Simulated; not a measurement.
Input:

Input:
```yaml
crystal:
  lattice:
    - [1.6553209212, -5.6471210482, 0.0]
    - [1.6553209212, 5.6471210482, 0.0]
    - [0.0, 0.0, 4.5655518514]
  atoms:
    - { symbol: P, position: [0.4060870595, 0.5939129405, 0.5865164477] }
    - { symbol: P, position: [0.5939129405, 0.4060870595, 0.4134835523] }
    - { symbol: P, position: [0.9060870595, 0.0939129405, 0.9134835523] }
    - { symbol: P, position: [0.0939129405, 0.9060870595, 0.0865164477] }
kpoints:
  mp_grid: { grid: [9, 9, 6] }
  band_path:
    path:
      - [[0.0, 0.0, 0.0], [-0.5, 0.5, 0.0], [-0.2714807887, 0.7285192113, 0.0]]  # Γ-Y-C_0
      - [[0.2714807887, 0.2714807887, 0.0], [0.0, 0.0, 0.0], [0.0, 0.0, 0.5], [0.2714807887, 0.2714807887, 0.5]]  # Σ_0-Γ-Z-A_0
      - [[-0.2714807887, 0.7285192113, 0.5], [-0.5, 0.5, 0.5], [-0.5, 0.5, 0.0]]  # E_0-T-Y
      - [[0.0, 0.0, 0.0], [0.0, 0.5, 0.0], [0.0, 0.5, 0.5], [0.0, 0.0, 0.5], [-0.5, 0.5, 0.5]]  # Γ-S-R-Z-T
      - [VBM, CBM]
    npoints: 10
basis: { xc_grid: 2 }
hamiltonian:
  xc: pbe
  pseudopotentials: { paw: { folder: ./paw }, kind: paw }
scf:
  n_extra_bands: 8
  convergence: { dr2_threshold: 0.0000000001 }
  occupations: { method: fixed }
checkpoint: { write: static.run }
output:
  forces: true
  stress: true
  eigenvalues: true
  cutoff_correction: 700 eV
  dos:
    e_range: [-15.0, 12.0]
    de: 0.05
    nscf_kmesh: { grid: [13, 13, 9] }
    projected: { site_lists: { cell: [P] } }
```

Output (shortened):

```
Pseudopotential: P, paw, valence charge 5
Functional definition: PBE
Crystal: 4 atoms, lattice volume = 85.356 Å³
Basis set: ecut = 420 eV, 1709 PW (Γ), exchange–correlation on 80×80×64 points (8 copies of the dense FFT grid, shifted against one another)
Bands: 18, of which v1, the nominal top of the filled ones, is band 10 counted from 1 (9 counted from 0)
Symmetry: 8 space group operations
Space group: Cmce (ITA 64), of the structure as read, at distance tolerance 4.4e-5 Å
k-points: 100 of 486
SCF iter   1: F=—  HF=-3022.858004 eV  |F-HF|=—  |Δ(HF+E_count)|=         —  Δρ=3.72e-2  dr2=8.05e-1  ethr=3.10e-3  ⟨swp⟩=5.5  Hψ=9818  notcnv=0  defer=558
preconditioner: auto → none
SCF iter   2: F=—  HF=-3022.716930 eV  |F-HF|=—  |Δ(HF+E_count)|=   1.41e-1  Δρ=1.73e-2  dr2=1.52e-1  ethr=3.10e-3  ⟨swp⟩=1.0  Hψ=2600  notcnv=0  defer=412
SCF iter   3: F=—  HF=-3022.691663 eV  |F-HF|=—  |Δ(HF+E_count)|=   2.53e-2  Δρ=1.25e-3  dr2=1.05e-3  ethr=7.60e-4  ⟨swp⟩=2.0  Hψ=1725  notcnv=0  defer=581
SCF iter   4: F=—  HF=-3022.692224 eV  |F-HF|=—  |Δ(HF+E_count)|=   5.61e-4  Δρ=4.28e-4  dr2=3.00e-4  ethr=5.27e-6  ⟨swp⟩=3.4  Hψ=3451  notcnv=0  defer=600
SCF iter   5: F=—  HF=-3022.692154 eV  |F-HF|=—  |Δ(HF+E_count)|=   7.00e-5  Δρ=1.91e-4  dr2=2.23e-5  ethr=1.50e-6  ⟨swp⟩=2.0  Hψ=2153  notcnv=0  defer=600
SCF iter   6: F=—  HF=-3022.692155 eV  |F-HF|=—  |Δ(HF+E_count)|=   1.46e-6  Δρ=4.00e-5  dr2=3.00e-6  ethr=1.12e-7  ⟨swp⟩=2.8  Hψ=2936  notcnv=0  defer=520
SCF iter   7: F=—  HF=-3022.692155 eV  |F-HF|=—  |Δ(HF+E_count)|=   3.88e-8  Δρ=1.39e-5  dr2=3.04e-7  ethr=1.50e-8  ⟨swp⟩=2.4  Hψ=2167  notcnv=0  defer=447
SCF iter   8: F=—  HF=-3022.692155 eV  |F-HF|=—  |Δ(HF+E_count)|=   2.30e-7  Δρ=3.15e-6  dr2=4.44e-9  ethr=1.52e-9  ⟨swp⟩=2.8  Hψ=2672  notcnv=0  defer=414
SCF iter  10: F=-3022.692155 eV  HF=-3022.692155 eV  |F-HF|=1.41e-11  |Δ(HF+E_count)|=  4.14e-11  Δρ=1.86e-7  dr2=2.66e-11  ethr=1.00e-12  ⟨swp⟩=14.3  Hψ=13365  notcnv=0
SCF 1 converged in 10 iterations: F = -3022.692155 eV  dr2 = 2.66e-11
NSCF: frozen V_eff on 52 k-points
NSCF: frozen V_eff on 52 k-points
NSCF: frozen V_eff on 52 k-points
NSCF: frozen V_eff on 50 k-points
NSCF: frozen V_eff on 10 k-points
NSCF: frozen V_eff on 30 k-points
NSCF: frozen V_eff on 8 k-points
NSCF: frozen V_eff on 5 k-points
NSCF: frozen V_eff on 5 k-points
NSCF: frozen V_eff on 5 k-points
NSCF: frozen V_eff on 125 k-points
NSCF: frozen V_eff on 245 k-points
SCF converged after 10 iterations
Free energy (F): -3022.692155 eV
Harris-Foulkes:  -3022.692155 eV  (|F-HF|=1.41e-11)
Internal energy: -3022.692155 eV  (E = F + TS)
E sigma→0 (E₀):  -3022.692155 eV
Estimated correction to a cutoff of 700 eV: -0.001042 eV
Fermi energy:    6.203897 eV
--- Per-component energies (eV) ---
  E_band       = -7.605494
  E_kinetic    = 271.736748
  E_local      = -356.179169  (includes V_loc(G=0)·N_el)
  E_nonlocal   = 130.076555
  E_hartree    = 109.548307
  E_xc         = -289.749340
  E_vxc        = -241.591833  (∫ρ·V_xc dr)
  E_paw        = -2232.559532  (= ΣΔE_a)
  E_vpaw       = -30.744478  (= ΣTr[D̂ρ^β])
  E_aug_tail   = -0.000001  (compensation charges beyond the density's cutoff)
  E_ewald      = -655.565723
  E_smearing   =  0.000000  (= −TS)
  E_closure    = 0.000000  (closes the sum)
  Σ components = -3022.692155   (vs F -3022.692155, Δ=0.00e0)
  [band-id]    e_kinetic+e_local+e_nonlocal+2·e_hartree+e_vxc+e_vpaw+e_augmentation_tail = -7.605563   (vs E_band -7.605494, Δ=-6.87e-5)
--- Forces (eV/Å), atoms counted from 1 ---
  atom   1  P      0.00000000     0.00001182     0.00091359
  atom   2  P      0.00000000    -0.00001182    -0.00091359
  atom   3  P      0.00000000     0.00001182    -0.00091359
  atom   4  P      0.00000000    -0.00001182     0.00091359
  max |Σ_I F_I| component: 0.00e0 eV/Å
--- Stress (GPa, compression-positive) ---
       -0.000271       0.000000       0.000000
        0.000000       0.002275       0.000000
        0.000000       0.000000       0.001483
  P = ⅓ Tr σ = 0.0012 GPa (0.012 kbar)
--- Band table (eV; the first three rows and the last of 100) ---
  k-point 0: bands = ["-9.2453", "-6.5922", "-3.3651", "-0.2215", "1.2763", "1.5002", "2.4362", "3.6312", "3.9400", "5.2522", "6.9769", "7.4437", "8.3123", "9.1204", "11.6349", "12.4851", "12.9657", "13.4100"]
  k-point 1: bands = ["-9.1059", "-6.8061", "-3.3628", "-0.5996", "1.1152", "2.0496", "2.5400", "3.8625", "4.3866", "4.3976", "7.5089", "7.9666", "8.0658", "8.9871", "10.9784", "11.7096", "13.4135", "13.5157"]
  k-point 2: bands = ["-8.7020", "-7.3800", "-3.1234", "-1.5561", "1.4000", "2.8291", "3.1424", "3.3633", "3.6153", "5.3033", "7.5987", "7.8128", "8.9029", "9.3655", "9.9707", "11.2406", "12.6330", "12.9329"]
  k-point 99: bands = ["-8.0443", "-8.0443", "-2.8597", "-2.8597", "3.2119", "3.2119", "3.4052", "3.4052", "4.4699", "4.4699", "7.7807", "7.7807", "8.8556", "8.8556", "9.3961", "9.3961", "12.1160", "12.1160"]
```

Cost: around 30 core-seconds (rough) on shared cores.

The cell, that of black phosphorus, was relaxed with PBE under the symmetry of its start. The volume lies 12 % above the measured one (temperature not stated; as given in S. Appalakondaiah, G. Vaitheeswaran, S. Lebègue et al., Physical Review B (2012), arXiv:1211.3512). A crystal of weakly bound layers computed without a dispersion correction: the cell and the soft elastic constants depend strongly on that.

Potentials: the earlier of the program's two PAW sets.

The program is a plane-wave DFT code.
